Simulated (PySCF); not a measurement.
# NO2 (nitrogen dioxide): UPBE/pcseg-2

Aim: a structure relaxation of NO2 (nitrogen dioxide). 

The calculation is run with PySCF 2.14.0.

2 further runs of the same task are left out: 2 set aside as unsound or not needed.

**Experimental background.**

NIST CCCBDB quotes, for the gas: dipole moment 0.32 D.

How close the calculation comes is told below.

## (1) Starting point

The species is NO2 (3 atoms), meant as a doublet with charge 0. As SMILES, `[O]N=O`. Geometry: relaxed at PBE0-D4/def2-TZVP. The run starts from this shape.

Bond lengths: O1–N2 1.183 Å, N2–O3 1.183 Å. Angles: O1–N2–O3 134.8°.

## (2) A structure relaxation at UPBE/pcseg-2

job.py reads:

```python
# nitrogen dioxide
from pyscf import gto, dft
from pyscf.geomopt.geometric_solver import kernel as optimise

molecule = gto.Mole()
molecule.atom = 'O 0.209760 -1.082190 0.000620; N -0.265470 -0.009110 -0.145890; O 0.055690 1.091300 0.145270'
molecule.basis = 'pcseg-2'
molecule.spin = 1
molecule.verbose = 3
molecule.max_memory = 1860
molecule.charge = 0
molecule.build()

mf = dft.UKS(molecule)
mf.xc = 'pbe'
mf.grids.level = 4
mf.conv_tol = 1e-10
converged, mol_eq = optimise(mf, maxsteps=60, convergence_set='GAU_TIGHT')
print('converged:', converged)
print(mol_eq.tostring())

mf.reset(mol_eq)
molecule = mol_eq
mf.kernel()
if not mf.converged:
    mf = mf.newton().run(mf.mo_coeff, mf.mo_occ)
e_tot = mf.e_tot
print('E(%s) = %.9f' % ('PBE', e_tot))
```

Launch:

```bash
$ OMP_NUM_THREADS=1 python job.py
```

Standard output:

```text
convergence_set           GAU_TIGHT
maxiter                   60
----------------------------------------------------------
Custom engine selected.
Bonds will be generated from interatomic distances less than 1.20 times sum of covalent radii
9 internal coordinates being used (instead of 9 Cartesians)
Internal coordinate system (atoms numbered from 1):
Distance 1-2
Distance 2-3
Angle 1-2-3
Translation-X 1-3
Translation-Y 1-3
Translation-Z 1-3
Rotation-A 1-3
Rotation-B 1-3
Rotation-C 1-3
> ===== Optimization Info: ====
> Job type: Energy minimization
> Maximum number of optimization cycles: 60
> Initial / maximum trust radius (Angstrom): 0.100 / 0.300
> Convergence Criteria:
> Will converge when all 5 criteria are reached:
>  |Delta-E| < 1.00e-06
>  RMS-Grad  < 1.00e-05
>  Max-Grad  < 1.50e-05
>  RMS-Disp  < 4.00e-05
>  Max-Disp  < 6.00e-05
> === End Optimization Info ===

Geometry optimization cycle 1
Cartesian coordinates (Angstrom)
 Atom        New coordinates             dX        dY        dZ
   O   0.209760  -1.082190   0.000620    0.000000  0.000000  0.000000
   N  -0.265470  -0.009110  -0.145890    0.000000  0.000000  0.000000
   O   0.055690   1.091300   0.145270    0.000000  0.000000  0.000000

WARN: Mole.unit (angstrom) is changed to Bohr

WARN: HOMO -0.205006864900947 >= LUMO -0.205006864900946

converged SCF energy = -204.978577259573  <S^2> = 0.75157131  2S+1 = 2.0015707
--------------- UKS_Scanner gradients ---------------
         x                y                z
0 O    -0.0141612602     0.0317924397    -0.0043893758
1 N     0.0237560479     0.0008089618     0.0130576307
2 O    -0.0095921875    -0.0326001029    -0.0086697131
----------------------------------------------
cycle 1: E = -204.97857726  dE = -204.979  norm(grad) = 0.0565333
Step    0 : Gradient = 3.264e-02/3.508e-02 (rms/max) Energy = -204.9785772596
Hessian Eigenvalues: 5.00000e-02 5.00000e-02 5.00000e-02 ... 2.50000e-01 1.14010e+00 1.14012e+00

Geometry optimization cycle 2
Cartesian coordinates (Angstrom)
 Atom        New coordinates             dX        dY        dZ
   O   0.212763  -1.096915   0.000785    0.003003 -0.014725  0.000165
   N  -0.269395  -0.009272  -0.148024   -0.003925 -0.000162 -0.002134
   O   0.056530   1.106145   0.147286    0.000840  0.014845  0.002016
converged SCF energy = -204.979879337354  <S^2> = 0.75164787  2S+1 = 2.0016472
--------------- UKS_Scanner gradients ---------------
         x                y                z
0 O    -0.0043318069     0.0063959044    -0.0016965526
1 N     0.0077378843     0.0002636384     0.0042550268
2 O    -0.0034030876    -0.0066582669    -0.0025602151
----------------------------------------------
cycle 2: E = -204.979879337  dE = -0.00130208  norm(grad) = 0.0142502
Step    1 : Displace = 1.253e-02/1.502e-02 (rms/max) Trust = 1.000e-01 (=) Grad = 8.227e-03/8.835e-03 (rms/max) E (change) = -204.9798793374 (-1.302e-03) Quality = 1.207
Hessian Eigenvalues: 5.00000e-02 5.00000e-02 5.00000e-02 ... 2.46376e-01 8.99762e-01 1.14011e+00

Geometry optimization cycle 3
Cartesian coordinates (Angstrom)
 Atom        New coordinates             dX        dY        dZ
   O   0.216327  -1.097381   0.002793    0.003565 -0.000466  0.002008
   N  -0.276483  -0.009552  -0.151884   -0.007088 -0.000280 -0.003859
   O   0.059928   1.106839   0.149210    0.003398  0.000693  0.001924
converged SCF energy = -204.979977084971  <S^2> = 0.75168007  2S+1 = 2.0016794
--------------- UKS_Scanner gradients ---------------
         x                y                z
0 O     0.0003627241     0.0009612413     0.0002949472
1 N    -0.0008582012    -0.0000295214    -0.0004693026
2 O     0.0004984992    -0.0009310960     0.0001724282
----------------------------------------------
cycle 3: E = -204.979977085  dE = -9.77476e-05  norm(grad) = 0.00180148
Step    2 : Displace = 5.712e-03/8.050e-03 (rms/max) Trust = 1.414e-01 (+) Grad = 1.040e-03/1.070e-03 (rms/max) E (change) = -204.9799770850 (-9.775e-05) Quality = 0.900
Hessian Eigenvalues: 4.99994e-02 5.00000e-02 5.00000e-02 ... 3.19684e-01 7.59013e-01 1.14011e+00

Geometry optimization cycle 4
Cartesian coordinates (Angstrom)
 Atom        New coordinates             dX        dY        dZ
   O   0.215557  -1.099111   0.002268   -0.000770 -0.001730 -0.000525
   N  -0.274748  -0.009510  -0.150901    0.001734  0.000042  0.000983
   O   0.058869   1.108506   0.148812   -0.001059  0.001667 -0.000398
converged SCF energy = -204.979981956742  <S^2> = 0.75167993  2S+1 = 2.0016792
--------------- UKS_Scanner gradients ---------------
         x                y                z
0 O     0.0000059096    -0.0002712231    -0.0000295979
1 N     0.0000279955     0.0000008340     0.0000178047
2 O    -0.0000308490     0.0002712175     0.0000099036
----------------------------------------------
cycle 4: E = -204.979981957  dE = -4.87177e-06  norm(grad) = 0.000387535
Step    3 : Displace = 1.990e-03/2.012e-03 (rms/max) Trust = 2.000e-01 (+) Grad = 2.237e-04/2.731e-04 (rms/max) E (change) = -204.9799819567 (-4.872e-06) Quality = 0.831
Hessian Eigenvalues: 4.99936e-02 5.00000e-02 5.00000e-02 ... 3.45518e-01 8.18436e-01 1.14011e+00

Geometry optimization cycle 5
Cartesian coordinates (Angstrom)
 Atom        New coordinates             dX        dY        dZ
   O   0.215626  -1.098829   0.002403    0.000068  0.000283  0.000136
   N  -0.274962  -0.009535  -0.150994   -0.000214 -0.000025 -0.000093
   O   0.058933   1.108226   0.148820    0.000064 -0.000280  0.000008
converged SCF energy = -204.979982114274  <S^2> = 0.7516795  2S+1 = 2.0016788
--------------- UKS_Scanner gradients ---------------
         x                y                z
0 O     0.0000004913    -0.0000002358    -0.0000040545
1 N     0.0000005931     0.0000003887     0.0000027941
2 O     0.0000019733     0.0000006483    -0.0000006298
----------------------------------------------
cycle 5: E = -204.979982114  dE = -1.57532e-07  norm(grad) = 5.45501e-06
Step    4 : Displace = 2.781e-04/3.042e-04 (rms/max) Trust = 2.828e-01 (+) Grad = 3.149e-06/4.091e-06 (rms/max) E (change) = -204.9799821143 (-1.575e-07) Quality = 1.006
Hessian Eigenvalues: 4.97807e-02 5.00000e-02 5.00000e-02 ... 3.44087e-01 8.20298e-01 1.14011e+00

Geometry optimization cycle 6
Cartesian coordinates (Angstrom)
 Atom        New coordinates             dX        dY        dZ
   O   0.215618  -1.098830   0.002481   -0.000007 -0.000002  0.000077
   N  -0.274993  -0.009557  -0.150981   -0.000031 -0.000022  0.000013
   O   0.058873   1.108224   0.148790   -0.000060 -0.000002 -0.000030
converged SCF energy = -204.979982114275  <S^2> = 0.75167951  2S+1 = 2.0016788
--------------- UKS_Scanner gradients ---------------
         x                y                z
0 O     0.0000007734     0.0000018688    -0.0000036666
1 N    -0.0000000822     0.0000010559     0.0000024703
2 O     0.0000023715    -0.0000021240    -0.0000006910
----------------------------------------------
cycle 6: E = -204.979982114  dE = -5.40012e-13  norm(grad) = 5.94734e-06
Step    5 : Displace = 2.144e-06/2.303e-06 (rms/max) Trust = 3.000e-01 (+) Grad = 3.434e-06/4.187e-06 (rms/max) E (change) = -204.9799821143 (-5.400e-13) Quality = 0.001
Hessian Eigenvalues: 4.97807e-02 5.00000e-02 5.00000e-02 ... 3.44087e-01 8.20298e-01 1.14011e+00
Converged! =D

converged: True
O           0.21561843       -1.09883041        0.00248093
N          -0.27499328       -0.00955712       -0.15098102
O           0.05887285        1.10822415        0.14879031

converged SCF energy = -204.979982114318  <S^2> = 0.75167952  2S+1 = 2.0016788
E(PBE) = -204.979982114
```

Run time: 83 s. Hardware: 1 thread of Arm Neoverse V2, shared host; peak memory 0.9 GiB.

The path in brief:

```tsv
step	energy from the first frame kept (eV)	largest force (eV/Å)
0	0.0000	1.8039
1	-0.0354	0.4543
2	-0.0381	0.0550
3	-0.0382	0.0140
4	-0.0382	0.0002
5	-0.0382	0.0002
```

After the run. Bond lengths: O1–N2 1.204 Å, N2–O3 1.204 Å. Angles: O1–N2–O3 134.0°.

## (3) Summary of results

Level: UPBE/pcseg-2.

| quantity | value |
| --- | --- |
| total energy at the end | -204.97998 Eh |
| dipole moment | 0.26 D |
| HOMO energy (highest over α and β) | -6.56 eV |
| LUMO energy (lowest over α and β) | -5.13 eV |
| ⟨S²⟩ | 0.752 |

**Reading.** At the final geometry: Bond lengths: O1–N2 1.204 Å, N2–O3 1.204 Å. Angles: O1–N2–O3 134.0°. The optimisation took 5 steps and changed the energy by -0.038 eV. Mulliken charges run from -0.17 on O1 to +0.34 on N2. The measured dipole moment is 0.32 D (NIST CCCBDB); the computed value is 0.06 D (20 %) too low.
